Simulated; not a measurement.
# BNHO (quartet): PBE, BLYP, r2SCAN, PBE0, B3LYP, r2SCANh over vertical spin and charge gaps and displaced geometries, cc-pVDZ, part 2 of 3

Gaussian basis; cc-pVDZ, all electrons in the functionals. Earlier steps stand in the parts before.

### Step 17. r2SCAN, displaced geometry v1

File in.yaml:

```yaml
crystal:
  periodic: [false, false, false]
  atoms:
    - {symbol: B, position_ang: [-0.014124, -0.649249, 0.134886]}
    - {symbol: O, position_ang: [-0.014957, 0.269083, 1.023772]}
    - {symbol: N, position_ang: [0.033007, 0.116568, -1.182926]}
    - {symbol: H, position_ang: [-0.069770, 1.072624, -1.259116]}
basis:
  gaussian: {orbitals: cc-pVDZ}
magnetization: {spin_polarized: true, initial_magnetization: 3}
hamiltonian: {xc: {name: r2SCAN}}
```

Command:

```
$ dft run in.yaml --threads 1 --pin off --events-out ev --progress --plain --max-ram 2393MiB
```

Standard output, shortened:

```text
Functional definition: r2SCAN
  name "r2SCAN"
  cite "Furness, Kaplan, Ning, Perdew & Sun, J. Phys. Chem. Lett. 11, 8208 (2020) doi:10.1021/acs.jpclett.0c02405"
  cite "Furness, Kaplan, Ning, Perdew & Sun, J. Phys. Chem. Lett. 11, 9248 (2020) doi:10.1021/acs.jpclett.0c03077"
  parent r2scan
[...]
545 factors; their error is unknown
[...]
mean field -4223.52698343 eV, -155.2117538317 hartree, gradient 4.7e-5 eV, S^2 3.765765; 0 other end points of the search recorded, 0 dependent functions left out
reference -4223.52699139 eV, -155.2117541243 hartree; 12, 9 occupied and 35, 38 virtual orbitals, 545 factors
Total energy: -4223.52699139 eV, -155.2117541243 hartree
```

It took 2.4 s on 1 thread of Arm Neoverse V1, shared host.

From the report: ⟨S²⟩ of the determinant 3.766 (pure quartet: 3.75).

From charge 0, quartet: +3.8 kcal/mol.

### Step 18. r2SCAN, displaced geometry v2

File in.yaml:

```yaml
crystal:
  periodic: [false, false, false]
  atoms:
    - {symbol: B, position_ang: [0.092749, -0.634679, 0.105938]}
    - {symbol: O, position_ang: [-0.072125, 0.308169, 1.017570]}
    - {symbol: N, position_ang: [0.004495, 0.063920, -1.154695]}
    - {symbol: H, position_ang: [0.087604, 1.027522, -1.242474]}
basis:
  gaussian: {orbitals: cc-pVDZ}
magnetization: {spin_polarized: true, initial_magnetization: 3}
hamiltonian: {xc: {name: r2SCAN}}
```

Same command.

Standard output, shortened:

```text
Functional definition: r2SCAN
  name "r2SCAN"
  cite "Furness, Kaplan, Ning, Perdew & Sun, J. Phys. Chem. Lett. 11, 8208 (2020) doi:10.1021/acs.jpclett.0c02405"
  cite "Furness, Kaplan, Ning, Perdew & Sun, J. Phys. Chem. Lett. 11, 9248 (2020) doi:10.1021/acs.jpclett.0c03077"
  parent r2scan
[...]
545 factors; their error is unknown
[...]
mean field -4223.56876524 eV, -155.2132892848 hartree, gradient 7.4e-5 eV, S^2 3.769662; 2 other end points of the search recorded, 0 dependent functions left out
reference -4223.56877308 eV, -155.2132895729 hartree; 12, 9 occupied and 35, 38 virtual orbitals, 545 factors
Total energy: -4223.56877308 eV, -155.2132895729 hartree
```

Wall time 2.7 s (1 thread of Arm Neoverse V1, shared host).

From the report: ⟨S²⟩ of the determinant 3.770 (pure quartet: 3.75).

From charge 0, quartet: +2.9 kcal/mol.

### Step 19. PBE0, charge 0, quartet

File in.yaml:

```yaml
crystal:
  periodic: [false, false, false]
  atoms:
    - {symbol: B, position_ang: [0.000000, -0.641441, 0.112037]}
    - {symbol: O, position_ang: [0.000000, 0.293033, 1.012076]}
    - {symbol: N, position_ang: [0.000000, 0.081208, -1.152009]}
    - {symbol: H, position_ang: [0.000000, 1.100079, -1.258002]}
basis:
  gaussian: {orbitals: cc-pVDZ}
magnetization: {spin_polarized: true, initial_magnetization: 3}
hamiltonian: {xc: {name: PBE0}}
output: {orbitals: {seedname: orbitals}}
```

Launched as before.

Standard output, shortened:

```text
Functional definition: PBE0
  name "PBE0"
  cite "Adamo & Barone, J. Chem. Phys. 110, 6158 (1999) doi:10.1063/1.478522"
  cite "Perdew, Burke & Ernzerhof, Phys. Rev. Lett. 77, 3865 (1996) doi:10.1103/PhysRevLett.77.3865"
  parent pbe
[...]
442 factors; integrals over basis functions are off by at most 1.4e-3 eV
[...]
mean field -4220.75023062 eV, -155.1097100482 hartree, gradient 6.0e-5 eV, S^2 3.768076; 1 other end points of the search recorded, 0 dependent functions left out
reference -4220.75024936 eV, -155.1097107367 hartree; 12, 9 occupied and 35, 38 virtual orbitals, 442 factors
Total energy: -4220.75024936 eV, -155.1097107367 hartree
```

Run time: 1.5 s. Hardware: 1 thread of Arm Neoverse V1, shared host.

From the report: ⟨S²⟩ of the determinant 3.768 (pure quartet: 3.75).

### Step 20. PBE0, charge 0, doublet

Edit in.yaml of step 19 so:

```diff
@@ -9,4 +9,4 @@
   gaussian: {orbitals: cc-pVDZ}
-magnetization: {spin_polarized: true, initial_magnetization: 3}
+magnetization: {spin_polarized: true, initial_magnetization: 1}
 hamiltonian: {xc: {name: PBE0}}
-output: {orbitals: {seedname: orbitals}}
+output: {forces: true, orbitals: {seedname: orbitals}}
```

The command is unchanged.

Standard output:

```text
Functional definition: PBE0
  name "PBE0"
  cite "Adamo & Barone, J. Chem. Phys. 110, 6158 (1999) doi:10.1063/1.478522"
  cite "Perdew, Burke & Ernzerhof, Phys. Rev. Lett. 77, 3865 (1996) doi:10.1103/PhysRevLett.77.3865"
  parent pbe
  parameter a = 0.25
  parameter kappa = 0.804
  parameter beta = 0.06672455060314922
  exchange = (1 - a)*pbe_x(kappa = kappa, mu = beta*pi^2/3) + a*exact_x
  correlation = pbe_c(beta = beta)
442 factors; integrals over basis functions are off by at most 1.4e-3 eV
mean field evaluation 1: about -4214.8483 eV, gradient 3.8e1 eV
mean field evaluation 2: about -4184.5416 eV, gradient 8.7e1 eV
mean field evaluation 4: about -4220.5787 eV, gradient 1.2e1 eV
mean field evaluation 8: about -4221.3217 eV, gradient 4.3e-1 eV
mean field evaluation 16: about -4221.3238 eV, gradient 2.4e-2 eV
mean field evaluation 32: about -4221.3246 eV, gradient 9.7e-6 eV
mean field -4221.32455958 eV, -155.1308162481 hartree, gradient 2.8e-7 eV, S^2 0.759670; 4 other end points of the search recorded, 0 dependent functions left out
the calculation of the forces begins
reference -4221.32457720 eV, -155.1308168956 hartree; 11, 10 occupied and 36, 37 virtual orbitals, 442 factors
Total energy: -4221.32457720 eV, -155.1308168956 hartree
Atom 0 at     0.000000    -0.641441     0.112037 Å, force    -0.000000     7.214261    -0.855706 eV/Å
Atom 1 at     0.000000     0.293033     1.012076 Å, force     0.000000    -4.024255     0.274610 eV/Å
Atom 2 at     0.000000     0.081208    -1.152009 Å, force     0.000000    -2.685956     0.789946 eV/Å
Atom 3 at     0.000000     1.100079    -1.258002 Å, force    -0.000000    -0.504050    -0.208849 eV/Å
Dipole moment:    -0.000000    -0.195382    -0.261508 e Å
```

It took 4.3 s on 1 thread of Arm Neoverse V1, shared host.

From the report: ⟨S²⟩ of the determinant 0.760 (pure doublet: 0.75).

From charge 0, quartet: -13.2 kcal/mol.

### Step 21. PBE0, charge 0, sextet

Edit in.yaml of step 20 so:

```diff
@@ -9,4 +9,4 @@
   gaussian: {orbitals: cc-pVDZ}
-magnetization: {spin_polarized: true, initial_magnetization: 1}
+magnetization: {spin_polarized: true, initial_magnetization: 5}
 hamiltonian: {xc: {name: PBE0}}
-output: {forces: true, orbitals: {seedname: orbitals}}
+output: {orbitals: {seedname: orbitals}}
```

The command is unchanged.

Standard output, shortened:

```text
Functional definition: PBE0
  name "PBE0"
  cite "Adamo & Barone, J. Chem. Phys. 110, 6158 (1999) doi:10.1063/1.478522"
  cite "Perdew, Burke & Ernzerhof, Phys. Rev. Lett. 77, 3865 (1996) doi:10.1103/PhysRevLett.77.3865"
  parent pbe
[...]
442 factors; integrals over basis functions are off by at most 1.4e-3 eV
[...]
mean field -4213.59511573 eV, -154.8467644258 hartree, gradient 1.1e-5 eV, S^2 8.759255; 1 other end points of the search recorded, 0 dependent functions left out
reference -4213.59513862 eV, -154.8467652670 hartree; 13, 8 occupied and 34, 39 virtual orbitals, 442 factors
Total energy: -4213.59513862 eV, -154.8467652670 hartree
```

Wall time 2 s (1 thread of Arm Neoverse V1, shared host).

From the report: ⟨S²⟩ of the determinant 8.759 (pure sextet: 8.75).

From charge 0, quartet: +165.0 kcal/mol.

Orbitals, density, ELF and potential are computed afterwards from the orbital file.

Frontier orbitals at PBE0/cc-pVDZ (alpha spin), with the share of their density that lies nearest to each atom:

```
orbital  energy (eV)                    lies on
   HOMO        -2.45  B1 73 %; O2 15 %; N3 11 %
   LUMO         1.15   H4 72 %; N3 19 %; B1 6 %
```

ELF in a plane through or near 4 of the atoms.

Values, 10 rows by 14 columns:
```
0.00 0.00 0.00 0.00 0.00 0.00 0.00 0.00 0.01 0.01 0.00 0.00 0.00 0.00
0.00 0.00 0.00 0.00 0.00 0.00 0.01 0.08 0.26 0.27 0.12 0.03 0.00 0.00
0.00 0.00 0.00 0.05 0.20 0.26 0.10 0.19 0.60 0.68 0.41 0.15 0.01 0.00
0.00 0.00 0.01 0.33 0.71 0.86 0.79 0.42 0.35 0.64 0.38 0.14 0.02 0.00
0.00 0.00 0.01 0.21 0.65 0.33 0.44 0.69 0.77 0.35 0.29 0.09 0.00 0.00
0.00 0.00 0.03 0.56 0.90 0.94 0.67 0.33 0.85 0.79 0.77 0.47 0.03 0.00
0.00 0.00 0.03 0.78 0.95 0.96 0.24 0.33 0.88 0.58 0.87 0.65 0.09 0.00
0.00 0.00 0.00 0.22 0.61 0.58 0.03 0.36 0.83 0.84 0.65 0.33 0.01 0.00
0.00 0.00 0.00 0.00 0.00 0.00 0.00 0.03 0.17 0.17 0.06 0.01 0.00 0.00
0.00 0.00 0.00 0.00 0.00 0.00 0.00 0.00 0.00 0.00 0.00 0.00 0.00 0.00
```
The map spans 7.6 Å across and 6.4 Å up, centred on the molecule. Atoms in the plane (x, y in Å): B1 (0.7, 0.6), O2 (1.2, -0.6), N3 (-0.7, 0.4), H4 (-1.2, -0.5).

On the surface of density 0.002 e/bohr³ the electrostatic potential runs from -1.41 V near B1 to 2.65 V near H4.

The spin density lies nearest to N3 34 %; B1 34 %; O2 29 %.

### Step 22. PBE0, charge 1, triplet

Edit in.yaml of step 21 so:

```diff
@@ -9,4 +9,5 @@
   gaussian: {orbitals: cc-pVDZ}
-magnetization: {spin_polarized: true, initial_magnetization: 5}
+total_charge: 1
+magnetization: {spin_polarized: true, initial_magnetization: 2}
 hamiltonian: {xc: {name: PBE0}}
-output: {orbitals: {seedname: orbitals}}
+output: {forces: true, orbitals: {seedname: orbitals}}
```

The command is unchanged.

Standard output:

```text
Functional definition: PBE0
  name "PBE0"
  cite "Adamo & Barone, J. Chem. Phys. 110, 6158 (1999) doi:10.1063/1.478522"
  cite "Perdew, Burke & Ernzerhof, Phys. Rev. Lett. 77, 3865 (1996) doi:10.1103/PhysRevLett.77.3865"
  parent pbe
  parameter a = 0.25
  parameter kappa = 0.804
  parameter beta = 0.06672455060314922
  exchange = (1 - a)*pbe_x(kappa = kappa, mu = beta*pi^2/3) + a*exact_x
  correlation = pbe_c(beta = beta)
441 factors; integrals over basis functions are off by at most 1.4e-3 eV
mean field evaluation 1: about -4197.7298 eV, gradient 5.8e1 eV
mean field evaluation 2: about -4083.0435 eV, gradient 1.3e2 eV
mean field evaluation 4: about -4210.6125 eV, gradient 1.3e1 eV
mean field evaluation 8: about -4211.5646 eV, gradient 2.5e-1 eV
mean field evaluation 16: about -4211.7004 eV, gradient 3.9e-2 eV
mean field -4211.70044477 eV, -154.7771365522 hartree, gradient 3.9e-5 eV, S^2 2.107006; 0 other end points of the search recorded, 0 dependent functions left out
the calculation of the forces begins
reference -4211.70046221 eV, -154.7771371933 hartree; 11, 9 occupied and 36, 38 virtual orbitals, 441 factors
Total energy: -4211.70046221 eV, -154.7771371933 hartree
Atom 0 at     0.000000    -0.641441     0.112037 Å, force    -0.000000     5.668058     0.042198 eV/Å
Atom 1 at     0.000000     0.293033     1.012076 Å, force     0.000000    -3.636405    -0.678973 eV/Å
Atom 2 at     0.000000     0.081208    -1.152009 Å, force     0.000000    -2.530223     1.209302 eV/Å
Atom 3 at     0.000000     1.100079    -1.258002 Å, force    -0.000000     0.498570    -0.572527 eV/Å
Dipole moment:    -0.000000    -0.314091    -0.522817 e Å
```

It took 1.7 s on 1 thread of Arm Neoverse V1, shared host.

From the report: ⟨S²⟩ of the determinant 2.107 (pure triplet: 2.00).

From charge 0, quartet: +208.7 kcal/mol.

### Step 23. PBE0, charge 1, quintet

Edit in.yaml of step 22 so:

```diff
@@ -10,3 +10,3 @@
 total_charge: 1
-magnetization: {spin_polarized: true, initial_magnetization: 2}
+magnetization: {spin_polarized: true, initial_magnetization: 4}
 hamiltonian: {xc: {name: PBE0}}
```

The command is unchanged.

Standard output:

```text
Functional definition: PBE0
  name "PBE0"
  cite "Adamo & Barone, J. Chem. Phys. 110, 6158 (1999) doi:10.1063/1.478522"
  cite "Perdew, Burke & Ernzerhof, Phys. Rev. Lett. 77, 3865 (1996) doi:10.1103/PhysRevLett.77.3865"
  parent pbe
  parameter a = 0.25
  parameter kappa = 0.804
  parameter beta = 0.06672455060314922
  exchange = (1 - a)*pbe_x(kappa = kappa, mu = beta*pi^2/3) + a*exact_x
  correlation = pbe_c(beta = beta)
442 factors; integrals over basis functions are off by at most 1.4e-3 eV
mean field evaluation 1: about -4204.4179 eV, gradient 3.2e1 eV
mean field evaluation 2: about -4202.9928 eV, gradient 3.7e1 eV
mean field evaluation 4: about -4208.2380 eV, gradient 1.5e0 eV
mean field evaluation 8: about -4208.3792 eV, gradient 1.0e-1 eV
mean field evaluation 16: about -4208.3793 eV, gradient 2.2e-4 eV
mean field evaluation 32: about -4208.6815 eV, gradient 2.6e-5 eV
mean field -4208.68147601 eV, -154.6661914967 hartree, gradient 7.7e-6 eV, S^2 6.012484; 3 other end points of the search recorded, 0 dependent functions left out
the calculation of the forces begins
reference -4208.68149451 eV, -154.6661921764 hartree; 12, 8 occupied and 35, 39 virtual orbitals, 442 factors
Total energy: -4208.68149451 eV, -154.6661921764 hartree
Atom 0 at     0.000000    -0.641441     0.112037 Å, force    -0.000000    -4.229892    -1.203969 eV/Å
Atom 1 at     0.000000     0.293033     1.012076 Å, force     0.000000     2.720594     3.471203 eV/Å
Atom 2 at     0.000000     0.081208    -1.152009 Å, force     0.000000     0.656620    -1.133732 eV/Å
Atom 3 at     0.000000     1.100079    -1.258002 Å, force    -0.000000     0.852678    -1.133502 eV/Å
Dipole moment:    -0.000000     0.144280    -0.576661 e Å
```

It took 4.2 s on 1 thread of Arm Neoverse V1, shared host.

From the report: ⟨S²⟩ of the determinant 6.012 (pure quintet: 6.00).

From charge 0, quartet: +278.3 kcal/mol.

Orbitals, density, ELF and potential are computed afterwards from the orbital file.

Frontier orbitals at PBE0/cc-pVDZ (alpha spin), with the share of their density that lies nearest to each atom:

```
orbital  energy (eV)                   lies on
 HOMO-1       -19.12          O2 62 %; N3 33 %
   HOMO       -14.37          B1 82 %; O2 10 %
   LUMO        -7.19  B1 74 %; O2 16 %; N3 9 %
```

ELF in a plane through or near 4 of the atoms.

Values, 10 rows by 14 columns:
```
0.00 0.00 0.00 0.00 0.00 0.00 0.00 0.00 0.01 0.00 0.00 0.00 0.00 0.00
0.00 0.00 0.00 0.00 0.00 0.00 0.01 0.13 0.76 0.78 0.38 0.03 0.00 0.00
0.00 0.00 0.00 0.02 0.09 0.13 0.06 0.29 0.94 1.00 0.95 0.55 0.01 0.00
0.00 0.00 0.01 0.18 0.55 0.77 0.73 0.55 0.58 0.91 0.72 0.34 0.03 0.00
0.00 0.00 0.01 0.18 0.64 0.34 0.45 0.75 0.78 0.35 0.14 0.02 0.00 0.00
0.00 0.00 0.02 0.60 0.93 0.96 0.65 0.21 0.81 0.72 0.41 0.12 0.00 0.00
0.00 0.00 0.01 0.77 0.95 0.97 0.23 0.07 0.74 0.61 0.82 0.41 0.02 0.00
0.00 0.00 0.00 0.12 0.51 0.55 0.02 0.11 0.71 0.84 0.62 0.21 0.00 0.00
0.00 0.00 0.00 0.00 0.00 0.00 0.00 0.01 0.08 0.12 0.04 0.00 0.00 0.00
0.00 0.00 0.00 0.00 0.00 0.00 0.00 0.00 0.00 0.00 0.00 0.00 0.00 0.00
```
The map spans 7.6 Å across and 6.4 Å up, centred on the molecule. Atoms in the plane (x, y in Å): B1 (0.7, 0.6), O2 (1.2, -0.6), N3 (-0.7, 0.4), H4 (-1.2, -0.5).

log10 of the density (e/Å³) in the same plane.

Ten even steps from '0' (-4.0) to '9' (1.4):
```
0000000000000111111110000000
0000000000011122222211100000
0000000011222333333322210000
0000001122333344444333221000
0000012233444455555443321000
0000123345565666666544322100
0000134456677666776554332100
0000234467787778976655432100
0001234567899778977655432100
0001235567888777777765432100
0001235567777767788766432100
0001235567776667899876542100
0000234456665556788876542100
0000123445554456777766432100
0000012334433345666655431000
0000001112222233444443320000
0000000000000122333322100000
0000000000000001122211000000
0000000000000000000000000000
0000000000000000000000000000
```
The map spans 7.6 Å across and 6.4 Å up, centred on the molecule. Atoms in the plane (x, y in Å): B1 (0.7, 0.6), O2 (1.2, -0.6), N3 (-0.7, 0.4), H4 (-1.2, -0.5).

On the surface of density 0.002 e/bohr³ the electrostatic potential runs from 4.61 V near O2 to 8.90 V near H4.

The spin density lies nearest to N3 44 %; O2 30 %; B1 23 %.

### Step 24. PBE0, displaced geometry v1

File in.yaml:

```yaml
crystal:
  periodic: [false, false, false]
  atoms:
    - {symbol: B, position_ang: [-0.014124, -0.649249, 0.134886]}
    - {symbol: O, position_ang: [-0.014957, 0.269083, 1.023772]}
    - {symbol: N, position_ang: [0.033007, 0.116568, -1.182926]}
    - {symbol: H, position_ang: [-0.069770, 1.072624, -1.259116]}
basis:
  gaussian: {orbitals: cc-pVDZ}
magnetization: {spin_polarized: true, initial_magnetization: 3}
hamiltonian: {xc: {name: PBE0}}
output: {orbitals: {seedname: orbitals}}
```

Same command.

Standard output, shortened:

```text
Functional definition: PBE0
  name "PBE0"
  cite "Adamo & Barone, J. Chem. Phys. 110, 6158 (1999) doi:10.1063/1.478522"
  cite "Perdew, Burke & Ernzerhof, Phys. Rev. Lett. 77, 3865 (1996) doi:10.1103/PhysRevLett.77.3865"
  parent pbe
[...]
442 factors; integrals over basis functions are off by at most 1.1e-3 eV
[...]
mean field -4220.58730074 eV, -155.1037224853 hartree, gradient 4.5e-5 eV, S^2 3.765102; 2 other end points of the search recorded, 0 dependent functions left out
reference -4220.58731904 eV, -155.1037231579 hartree; 12, 9 occupied and 35, 38 virtual orbitals, 442 factors
Total energy: -4220.58731904 eV, -155.1037231579 hartree
```

It took 1.8 s on 1 thread of Arm Neoverse V1, shared host.

From the report: ⟨S²⟩ of the determinant 3.765 (pure quartet: 3.75).

From charge 0, quartet: +3.8 kcal/mol.

Orbitals, density, ELF and potential are computed afterwards from the orbital file.

Frontier orbitals at PBE0/cc-pVDZ (alpha spin), with the share of their density that lies nearest to each atom:

```
orbital  energy (eV)                   lies on
 HOMO-1        -9.58  O2 43 %; N3 43 %; B1 9 %
   HOMO        -6.39  B1 72 %; O2 17 %; N3 8 %
   LUMO         0.56  B1 70 %; O2 19 %; N3 9 %
```

ELF in a plane through or near 4 of the atoms.

Ten even steps from ' ' (0.00) to '@' (0.99):
```
                                                        
                                                        
                                                        
                                ........                
                              ::--====--::..            
            ..::++**++::    ::++##%%%%##**++::          
          ..++##%%@@%%++..  ::**%%%%@@%%##**==..        
          ::##%%@@@@@@##::  ::**%%****%%%%##++::        
          ::**%%@@@@@@@@++::::++##==--######==::        
          ..==**%%@@@@%%**++--==##%%####**++--..        
            --==##%%**==++##**----**##**==--..          
          ..::==####----++%%##..##::==++--::..          
          ..==**%%%%%%##%%%%++::--  ++++--::..          
          ..==**%%%%%%%%##**++++++##%%%%**++--::..      
          ..--++######**==--==##@@@@@@@@%%%%##==..      
              ..::----......--##@@@@@@@@@@@@##--        
                            --##@@@@@@@@%%##==..        
                            ::**%%@@%%%%**==..          
                            ..::====--::                
                                                        
```
The map spans 7.6 Å across and 6.4 Å up, centred on the molecule. Atoms in the plane (x, y in Å): B1 (0.7, -0.6), O2 (1.2, 0.6), N3 (-0.8, -0.4), H4 (-1.2, 0.5).

On the surface of density 0.002 e/bohr³ the electrostatic potential runs from -1.11 V near O2 to 2.22 V near H4.

The spin density lies nearest to N3 45 %; B1 27 %; O2 24 %.

### Step 25. PBE0, displaced geometry v2

File in.yaml:

```yaml
crystal:
  periodic: [false, false, false]
  atoms:
    - {symbol: B, position_ang: [0.092749, -0.634679, 0.105938]}
    - {symbol: O, position_ang: [-0.072125, 0.308169, 1.017570]}
    - {symbol: N, position_ang: [0.004495, 0.063920, -1.154695]}
    - {symbol: H, position_ang: [0.087604, 1.027522, -1.242474]}
basis:
  gaussian: {orbitals: cc-pVDZ}
magnetization: {spin_polarized: true, initial_magnetization: 3}
hamiltonian: {xc: {name: PBE0}}
output: {orbitals: {seedname: orbitals}}
```

Launched as before.

Standard output, shortened:

```text
Functional definition: PBE0
  name "PBE0"
  cite "Adamo & Barone, J. Chem. Phys. 110, 6158 (1999) doi:10.1063/1.478522"
  cite "Perdew, Burke & Ernzerhof, Phys. Rev. Lett. 77, 3865 (1996) doi:10.1103/PhysRevLett.77.3865"
  parent pbe
[...]
442 factors; integrals over basis functions are off by at most 1.1e-3 eV
[...]
mean field -4220.62017126 eV, -155.1049304546 hartree, gradient 1.7e-5 eV, S^2 3.769675; 4 other end points of the search recorded, 0 dependent functions left out
reference -4220.62018953 eV, -155.1049311260 hartree; 12, 9 occupied and 35, 38 virtual orbitals, 442 factors
Total energy: -4220.62018953 eV, -155.1049311260 hartree
```

Wall time 2.1 s (1 thread of Arm Neoverse V1, shared host).

From the report: ⟨S²⟩ of the determinant 3.770 (pure quartet: 3.75).

From charge 0, quartet: +3.0 kcal/mol.

### Step 26. B3LYP, charge 0, quartet

File in.yaml:

```yaml
crystal:
  periodic: [false, false, false]
  atoms:
    - {symbol: B, position_ang: [0.000000, -0.641441, 0.112037]}
    - {symbol: O, position_ang: [0.000000, 0.293033, 1.012076]}
    - {symbol: N, position_ang: [0.000000, 0.081208, -1.152009]}
    - {symbol: H, position_ang: [0.000000, 1.100079, -1.258002]}
basis:
  gaussian: {orbitals: cc-pVDZ}
magnetization: {spin_polarized: true, initial_magnetization: 3}
hamiltonian: {xc: {name: B3LYP}}
```

The command is unchanged.

Standard output, shortened:

```text
Functional definition: B3LYP
  name "B3LYP"
  cite "Stephens, Devlin, Chabalowski & Frisch, J. Phys. Chem. 98, 11623 (1994) doi:10.1021/j100096a001"
  cite "Becke, Phys. Rev. A 38, 3098 (1988) doi:10.1103/PhysRevA.38.3098"
  cite "Lee, Yang & Parr, Phys. Rev. B 37, 785 (1988) doi:10.1103/PhysRevB.37.785"
  cite "Vosko, Wilk & Nusair, Can. J. Phys. 58, 1200 (1980) doi:10.1139/p80-159"
[...]
442 factors; integrals over basis functions are off by at most 1.4e-3 eV
[...]
mean field -4225.68579711 eV, -155.2910887712 hartree, gradient 2.8e-5 eV, S^2 3.767327; 1 other end points of the search recorded, 0 dependent functions left out
reference -4225.68596573 eV, -155.2910949678 hartree; 12, 9 occupied and 35, 38 virtual orbitals, 442 factors
Total energy: -4225.68596573 eV, -155.2910949678 hartree
```

It took 1.4 s on 1 thread of Arm Neoverse V1, shared host.

From the report: ⟨S²⟩ of the determinant 3.767 (pure quartet: 3.75).

[end of part 2 of 3]
